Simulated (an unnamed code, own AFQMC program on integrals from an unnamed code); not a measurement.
# SiN (quartet): quantum Monte Carlo beside coupled cluster at distance Si1–N2 = 3.005 Å, 6-31G, part 2 of 2

unnamed code, Gaussian basis, and an in-house AFQMC program on its integrals; all values are calculated; 6-31G, frozen cores.

**15. Phaseless AFQMC, single-determinant trial on UHF**

It reads the integrals that the CCSD(T) run on this determinant wrote.

Started as:

```bash
afqmc ham --method phaseless --trial hf --walkers 4000 --populations 20 --least-time 40 --time-step 0.005 --steps-per-block 20 --equilibration-blocks 160 --max-blocks 4000 --target-error 0.0018000000000000002 --factor-cut 1e-05 --start spin_pure --seed 2564 --taylor-order 6
```

The log of the run:

```text
orbitals 16  electrons 6 3  factors 80 of 272
reference energy -343.19247774 Eh
CCSD correlation -0.07560550 Eh in 25 cycles, weight of the determinant in the CISD state 0.5889
energy of the start -343.193493 Eh
 block  time / (1/Eh)  mean weight  energy / Eh
     1     0.100  1.0002  -343.204118
     2     0.200  1.0003  -343.212867
     3     0.300  1.0005  -343.220265
     4     0.400  1.0002  -343.225592
     5     0.500  1.0002  -343.230919
     6     0.600  1.0002  -343.234903
     7     0.700  1.0002  -343.237936
     8     0.800  1.0002  -343.239714
     9     0.900  1.0000  -343.242048
    10     1.000  1.0001  -343.243373
    13     1.300  1.0002  -343.248861
    19     1.900  1.0001  -343.251690
    25     2.500  1.0000  -343.253777
    31     3.100  1.0001  -343.256673
    37     3.700  1.0000  -343.257116
    43     4.300  1.0000  -343.258877
    49     4.900  1.0000  -343.258563
    55     5.500  0.9999  -343.258835
    61     6.100  1.0003  -343.257890
    67     6.700  1.0002  -343.258648
    73     7.300  1.0000  -343.258534
    79     7.900  0.9998  -343.256784
    85     8.500  0.9999  -343.258770
    91     9.100  0.9998  -343.259355
    97     9.700  1.0000  -343.259592
   103    10.300  1.0001  -343.256859
   109    10.900  1.0000  -343.258887
   115    11.500  0.9998  -343.256984
   121    12.100  1.0000  -343.257461
   127    12.700  0.9999  -343.258186
   133    13.300  1.0000  -343.259387
   139    13.900  0.9999  -343.260173
   145    14.500  1.0003  -343.258618
   151    15.100  0.9999  -343.257461
   157    15.700  0.9998  -343.257188
   163    16.300  0.9996  -343.256664
   169    16.900  1.0000  -343.259507
   175    17.500  1.0000  -343.257209
   181    18.100  0.9999  -343.259666
   187    18.700  1.0001  -343.258852
   193    19.300  1.0003  -343.259133
   199    19.900  1.0002  -343.259284
   205    20.500  0.9999  -343.259047
   211    21.100  1.0002  -343.259609
   217    21.700  1.0000  -343.259204
   223    22.300  1.0000  -343.258957
   229    22.900  0.9997  -343.261806
   235    23.500  0.9999  -343.259775
error from the spread of 20 populations
energy -343.259197 +/- 0.000400 Eh
```

Energy -9340.5586 ± 0.0109 eV. Caveats: constraint bias not in the error; other roots.

**16. Free-projection AFQMC, CISD trial on UHF (settings varied)**

It reads the integrals that the CCSD(T) run on this determinant wrote.

Started as:

```bash
afqmc ham --method free --trial cisd --walkers 20 --time-step 0.05 --max-blocks 30 --target-error 0.00144 --factor-cut 1e-05 --seed 7882 --times 0,2,5,8,12 --taylor-order 6
```

The log of the run:

```text
orbitals 16  electrons 6 3  factors 80 of 272
reference energy -343.19247774 Eh
CCSD correlation -0.07560550 Eh in 25 cycles, weight of the determinant in the CISD state 0.5889
repeat  energy at the last time / Eh  error
    10  -343.271786  0.005355
    20  -343.272049  0.005244
    30  -343.274745  0.004927
time / (1/Eh)  energy / Eh  error  mean overlap
  0.00  -343.266622  0.000816  1.7136
  2.00  -343.270101  0.000882  1.7173
  5.00  -343.272031  0.001569  1.7038
  8.00  -343.275354  0.002135  1.5300
 12.00  -343.274745  0.004927  1.4484
energy -343.274745 +/- 0.004927 Eh
```

Energy -9340.9817 ± 0.1341 eV. The run doesn't count as converged. Caveats: remainder of the start not in the error; start is not spin pure; error above the target; other roots.

**17. CCSD(T) on ROHF**

File in.yaml:

```yaml
crystal:
  periodic: [false, false, false]
  atoms:
    - {symbol: Si, position_ang: [0.000000, 0.000000, 0.000000]}
    - {symbol: N, position_ang: [0.000000, 0.000000, 3.005000]}
basis:
  gaussian: {orbitals: 6-31G}
magnetization: {spin_polarized: false, initial_magnetization: 3}
correlation: {method: ccsd_t, electrons: outside_noble_gas, hamiltonian_folder: ham}
```

Started as:

```bash
dft run in.yaml --threads 1 --pin off --events-out ev --progress --plain --max-ram 24576MiB --backend cuda --devices 0, --max-vram 18GiB
```

The log of the run (excerpt; [...] marks lines left out):

```text
Functional definition: HF
  name "HF"
  cite "Fock, Z. Phys. 61, 126 (1930) doi:10.1007/BF01340294"
  parent pbe
[...]
272 factors; integrals over basis functions are off by at most 1.9e-4 eV
[...]
mean field -9337.59107781 eV, -343.1501428630 hartree, gradient 2.2e-6 eV, S^2 3.750000; 26 other end points of the search recorded, 0 dependent functions left out
[...]
determinant -9337.59107781 eV, -343.1501428630 hartree, with singles and doubles -9339.74875708 eV, -343.2294361135 hartree
[...]
reference -9336.37814176 eV, -343.1055682852 hartree; 6, 3 occupied and 10, 13 virtual orbitals, 272 factors
second order -2.83482537 eV of doubles, -0.04936898 eV of singles
cycle   1  -3.19322441 eV  change   -6.1e-1 eV  update   1.2e-1
[...]
cycle  27  -4.30304202 eV  change    1.8e-6 eV  update   1.7e-6
perturbative correction -0.26292603 eV, -0.0096623534 hartree
WARN: these amplitudes may be one of several solutions (largest doubles amplitude 0.40, level shift 2.09 eV)
Total energy: -9340.94410981 eV, -343.2733645163 hartree
```

Wall time 37 s (1 × NVIDIA H100 80GB HBM3 with 1 thread of AMD EPYC 7R13 (Zen 3), shared host); peak host memory 1.5 GiB.

From the report: correlation -4.5660 eV; T1 0.098; largest double amplitude 0.40. The report flags that the cluster equations may have other roots.

This run also writes the integrals to the folder ham.

**18. Full CI**

File in.yaml:

```yaml
hamiltonian:
  integrals:
    folder: ../ham
correlation: {method: fci}
```

Launched as before.

The log of the run:

```text
Functional definition: HF
  name "HF"
  cite "Fock, Z. Phys. 61, 126 (1930) doi:10.1007/BF01340294"
  parent pbe
  exchange = exact_x
  correlation = 0
reference -9336.37814176 eV, -343.1055682852 hartree; 6, 3 occupied and 10, 13 virtual orbitals, 272 factors
state -9340.94368711 eV, -343.2733489824 hartree
Total energy: -9340.94368711 eV, -343.2733489824 hartree
```

It took 19 s on 1 × NVIDIA H100 80GB HBM3 with 1 thread of AMD EPYC 7R13 (Zen 3), shared host; peak host memory 1.5 GiB.

From the report: 1,121,120 determinants.

**19. CCSDT(Q) on ROHF**

File in.yaml:

```yaml
crystal:
  periodic: [false, false, false]
  atoms:
    - {symbol: Si, position_ang: [0.000000, 0.000000, 0.000000]}
    - {symbol: N, position_ang: [0.000000, 0.000000, 3.005000]}
basis:
  gaussian: {orbitals: 6-31G}
magnetization: {spin_polarized: false, initial_magnetization: 3}
correlation: {method: ccsdt_q, electrons: outside_noble_gas}
```

The command is unchanged.

The log of the run (excerpt; [...] marks lines left out):

```text
Functional definition: HF
  name "HF"
  cite "Fock, Z. Phys. 61, 126 (1930) doi:10.1007/BF01340294"
  parent pbe
[...]
451 factors; integrals over basis functions are off by at most 3.8e-8 eV
[...]
mean field -9337.59117845 eV, -343.1501465612 hartree, gradient 2.2e-6 eV, S^2 3.750000; 26 other end points of the search recorded, 0 dependent functions left out
[...]
determinant -9337.59117845 eV, -343.1501465612 hartree, with singles and doubles -9339.74883987 eV, -343.2294391561 hartree
[...]
reference -9336.37822564 eV, -343.1055713677 hartree; 6, 3 occupied and 10, 13 virtual orbitals, 451 factors
second order -2.83485355 eV of doubles, -0.04936811 eV of singles
cycle   1  -4.30302540 eV  change    2.7e-6 eV  update   5.1e-2
[...]
cycle  44  -4.55008621 eV  change    1.4e-7 eV  update   7.0e-8
perturbative correction -0.02167439 eV, -0.0007965192 hartree
WARN: these amplitudes may be one of several solutions (largest doubles amplitude 0.50, level shift 2.09 eV)
Total energy: -9340.94998624 eV, -343.2735804710 hartree
```

Wall time 37 s (1 × NVIDIA H100 80GB HBM3 with 1 thread of AMD EPYC 7R13 (Zen 3), shared host); peak host memory 1.5 GiB.

From the report: correlation -4.5718 eV; T1 0.072; largest double amplitude 0.50. The report flags that the cluster equations may have other roots.

**20. CCSDTQ on ROHF**

in.yaml: that of step 19 with these lines changed.

```diff
@@ -8,2 +8,2 @@
 magnetization: {spin_polarized: false, initial_magnetization: 3}
-correlation: {method: ccsdt_q, electrons: outside_noble_gas}
+correlation: {method: ccsdtq, electrons: outside_noble_gas}
```

The command is unchanged.

The log of the run (excerpt; [...] marks lines left out):

```text
Functional definition: HF
  name "HF"
  cite "Fock, Z. Phys. 61, 126 (1930) doi:10.1007/BF01340294"
  parent pbe
[...]
451 factors; integrals over basis functions are off by at most 3.8e-8 eV
[...]
mean field -9337.59117845 eV, -343.1501465612 hartree, gradient 2.2e-6 eV, S^2 3.750000; 26 other end points of the search recorded, 0 dependent functions left out
[...]
determinant -9337.59117845 eV, -343.1501465612 hartree, with singles and doubles -9339.74883987 eV, -343.2294391561 hartree
[...]
reference -9336.37822564 eV, -343.1055713677 hartree; 6, 3 occupied and 10, 13 virtual orbitals, 451 factors
second order -2.83485355 eV of doubles, -0.04936811 eV of singles
cycle   1  -4.30302271 eV  change    5.4e-6 eV  update   5.2e-2
[...]
cycle  43  -4.56491432 eV  change    1.3e-7 eV  update   3.0e-7
WARN: these amplitudes may be one of several solutions (largest doubles amplitude 0.50, level shift 2.09 eV)
Total energy: -9340.94313995 eV, -343.2733288746 hartree
```

Run time: 78 s. Hardware: 1 × NVIDIA H100 80GB HBM3 with 1 thread of AMD EPYC 7R13 (Zen 3), shared host; peak host memory 1.5 GiB.

From the report: correlation -4.5649 eV; T1 0.071; largest double amplitude 0.50. The report flags that the cluster equations may have other roots.

**21. Phaseless AFQMC, CISD trial on ROHF**

It reads the integrals that the CCSD(T) run on this determinant wrote.

Started as:

```bash
afqmc ham --method phaseless --trial cisd --walkers 4000 --populations 20 --least-time 60 --time-step 0.005 --steps-per-block 50 --equilibration-blocks 40 --max-blocks 4000 --target-error 0.00036 --factor-cut 1e-05 --start spin_pure --seed 1628 --release-times 0.24,0.51,0.99,1.62,2.4 --release-step 0.03 --release-every 3 --taylor-order 6
```

The log of the run:

```text
orbitals 16  electrons 6 3  factors 80 of 272
reference energy -343.10556829 Eh
CCSD correlation -0.15813391 Eh in 25 cycles, weight of the determinant in the CISD state 0.5906
energy of the start -343.263693 Eh
 block  time / (1/Eh)  mean weight  energy / Eh
     1     0.250  0.9997  -343.262119
     2     0.500  1.0000  -343.262222
     3     0.750  0.9999  -343.262671
     4     1.000  0.9999  -343.263667
     5     1.250  0.9999  -343.264107
     6     1.500  0.9998  -343.264281
     7     1.750  1.0000  -343.264946
     8     2.000  1.0002  -343.265266
     9     2.250  1.0001  -343.265324
    10     2.500  1.0000  -343.266124
    11     2.750  1.0000  -343.266767
    13     3.250  0.9999  -343.266469
    15     3.750  1.0000  -343.266664
    17     4.250  1.0000  -343.266738
    19     4.750  0.9996  -343.267262
    21     5.250  1.0001  -343.267141
    23     5.750  1.0000  -343.267201
    25     6.250  1.0001  -343.267810
    27     6.750  0.9997  -343.267629
    29     7.250  1.0002  -343.268323
    31     7.750  0.9996  -343.268151
    33     8.250  1.0000  -343.268214
    35     8.750  1.0001  -343.269028
    37     9.250  1.0002  -343.268165
    39     9.750  0.9999  -343.269992
    41    10.250  0.9998  -343.269213
    43    10.750  1.0003  -343.268691
    45    11.250  1.0001  -343.268436
    47    11.750  0.9999  -343.269041
    49    12.250  1.0000  -343.269554
    51    12.750  1.0001  -343.269005
    53    13.250  1.0000  -343.268585
    55    13.750  1.0001  -343.268501
    57    14.250  1.0000  -343.267984
    59    14.750  0.9999  -343.269003
    61    15.250  1.0001  -343.268802
    63    15.750  0.9998  -343.268579
    65    16.250  1.0001  -343.270581
    67    16.750  1.0000  -343.269233
    69    17.250  0.9998  -343.269500
    71    17.750  0.9999  -343.268765
    73    18.250  1.0000  -343.269632
    75    18.750  1.0000  -343.270226
    77    19.250  1.0001  -343.269867
    79    19.750  1.0000  -343.268608
    81    20.250  1.0003  -343.268800
    83    20.750  1.0001  -343.268650
    85    21.250  1.0002  -343.269412
    87    21.750  1.0000  -343.269757
    89    22.250  0.9999  -343.269761
error from the spread of 20 populations
released: time / (1/Eh)  energy / Eh  error  mean overlap
  0.24  -343.269241  0.000172  0.9995
  0.51  -343.269486  0.000127  1.0009
  0.99  -343.269743  0.000174  1.0041
  1.62  -343.270138  0.000125  1.0004
  2.40  -343.270508  0.000162  1.0005
energy -343.269091 +/- 0.000188 Eh
```

Energy -9340.8278 ± 0.0051 eV. Caveats: constraint bias not in the error; other roots.

**22. Phaseless AFQMC, single-determinant trial on ROHF**

It reads the integrals that the CCSD(T) run on this determinant wrote.

Started as:

```bash
afqmc ham --method phaseless --trial hf --walkers 4000 --populations 20 --least-time 40 --time-step 0.005 --steps-per-block 20 --equilibration-blocks 160 --max-blocks 4000 --target-error 0.0018000000000000002 --factor-cut 1e-05 --start spin_pure --seed 2564 --taylor-order 6
```

The log of the run:

```text
orbitals 16  electrons 6 3  factors 80 of 272
reference energy -343.10556829 Eh
CCSD correlation -0.15813391 Eh in 25 cycles, weight of the determinant in the CISD state 0.5906
energy of the start -343.105576 Eh
 block  time / (1/Eh)  mean weight  energy / Eh
     1     0.100  1.0003  -343.122991
     2     0.200  1.0005  -343.137215
     3     0.300  1.0008  -343.149514
     4     0.400  1.0004  -343.158683
     5     0.500  1.0005  -343.168083
     6     0.600  1.0005  -343.176505
     7     0.700  1.0004  -343.181650
     8     0.800  1.0004  -343.185309
     9     0.900  1.0001  -343.190006
    10     1.000  1.0001  -343.194149
    13     1.300  1.0004  -343.207670
    19     1.900  1.0001  -343.215826
    25     2.500  1.0001  -343.224881
    31     3.100  1.0003  -343.231430
    37     3.700  1.0001  -343.234248
    43     4.300  0.9998  -343.235034
    49     4.900  1.0000  -343.241356
    55     5.500  0.9999  -343.241134
    61     6.100  1.0003  -343.239050
    67     6.700  1.0001  -343.238833
    73     7.300  1.0000  -343.245602
    79     7.900  0.9997  -343.240075
    85     8.500  1.0000  -343.242508
    91     9.100  1.0000  -343.241450
    97     9.700  1.0002  -343.241115
   103    10.300  1.0002  -343.246448
   109    10.900  0.9998  -343.242839
   115    11.500  1.0002  -343.241564
   121    12.100  0.9999  -343.241419
   127    12.700  1.0003  -343.248833
   133    13.300  1.0000  -343.239910
   139    13.900  1.0003  -343.242671
   145    14.500  1.0004  -343.248184
   151    15.100  1.0000  -343.244591
   157    15.700  0.9999  -343.234913
   163    16.300  0.9999  -343.233595
   169    16.900  0.9997  -343.248885
   175    17.500  1.0001  -343.238788
   181    18.100  1.0000  -343.242032
   187    18.700  1.0002  -343.238367
   193    19.300  1.0002  -343.237262
   199    19.900  1.0003  -343.232222
   205    20.500  1.0004  -343.234892
   211    21.100  1.0002  -343.233700
   217    21.700  0.9995  -343.232052
   223    22.300  0.9998  -343.237526
   229    22.900  0.9998  -343.241335
   235    23.500  0.9998  -343.233963
error from the spread of 20 populations
energy -343.237313 +/- 0.001721 Eh
```

Energy -9339.9631 ± 0.0468 eV. Caveats: constraint bias not in the error; other roots.

**23. Free-projection AFQMC, CISD trial on ROHF (settings varied)**

It reads the integrals that the CCSD(T) run on this determinant wrote.

Started as:

```bash
afqmc ham --method free --trial cisd --walkers 20 --time-step 0.05 --max-blocks 30 --target-error 0.00144 --factor-cut 1e-05 --seed 7882 --times 0,2,5,8,12 --taylor-order 6
```

The log of the run:

```text
orbitals 16  electrons 6 3  factors 80 of 272
reference energy -343.10556829 Eh
CCSD correlation -0.15813391 Eh in 25 cycles, weight of the determinant in the CISD state 0.5906
repeat  energy at the last time / Eh  error
    10  -343.281211  0.013339
    20  -343.286958  0.010570
    30  -343.285042  0.009599
time / (1/Eh)  energy / Eh  error  mean overlap
  0.00  -343.263476  0.000624  1.6927
  2.00  -343.269238  0.000987  1.7617
  5.00  -343.270872  0.001530  1.7575
  8.00  -343.271452  0.003381  1.7809
 12.00  -343.285042  0.009599  1.3901
energy -343.285042 +/- 0.009599 Eh
```

Energy -9341.2619 ± 0.2612 eV. The run doesn't count as converged. Caveats: remainder of the start not in the error; phase noise grows fast; error above the target; other roots.

**24. All levels side by side**

The full CI on restricted orbitals is not used as the yardstick for these unrestricted rows.

On the UHF determinant, counted from CCSDTQ (a yardstick, not exact):

```tsv
level	energy (eV)	from CCSDTQ (meV)	statistical error (meV)
HF	-9338.7431	+2191.4	
MP2	-9339.9352	+999.3	
CCSD	-9340.8004	+134.1	
CCSD(T)	-9340.8964	+38.1	
CCSDT(Q)	-9340.9385	-4.0	
CCSDTQ	-9340.9345	0.0	
Phaseless AFQMC, single-determinant trial, step 0.005, 4000 walkers	-9340.5586	+375.9	10.9
```

On the ROHF determinant, counted from full CI (exact for this spin and basis):

```tsv
level	energy (eV)	from full CI (meV)	statistical error (meV)
HF	-9336.3781	+4565.6	
MP2	-9339.2623	+1681.4	
CCSD	-9340.6812	+262.5	
CCSD(T)	-9340.9441	-0.4	
CCSDT(Q)	-9340.9500	-6.3	
CCSDTQ	-9340.9431	+0.6	
full CI	-9340.9437	0.0	
Phaseless AFQMC, CISD trial, step 0.005, 4000 walkers	-9340.8278	+115.9	5.1
Phaseless AFQMC, single-determinant trial, step 0.005, 4000 walkers	-9339.9631	+980.6	46.8
```

The functionals' totals stand on their own zeros and serve differences with other points: PBE -9353.145 eV; r2SCAN -9357.455 eV; PBE0 -9353.977 eV; B3LYP -9359.574 eV; wB97M-V -9358.017 eV; B2PLYP -9353.709 eV.

**25. Results**

The summary covers parts 1 to 2.

| quantity | value |
| --- | --- |
| CCSD(T) on UHF from CCSDTQ | +38.1 meV |
| Phaseless AFQMC, single-determinant trial on UHF from CCSDTQ | +375.9 ± 10.9 meV |
| CCSD(T) on ROHF from full CI | -0.4 meV |
| Phaseless AFQMC, CISD trial on ROHF from full CI | +115.9 ± 5.1 meV |
| Phaseless AFQMC, single-determinant trial on ROHF from full CI | +980.6 ± 46.8 meV |

In words: On ROHF the phaseless walk with the CISD trial lies +115.9 meV from full CI, 23 times its error bar: mostly the bias of the constraint. A single-determinant trial moves the result by +864.7 meV. Error bars are statistical and leave out the constraint, the time step and what remains of the start.
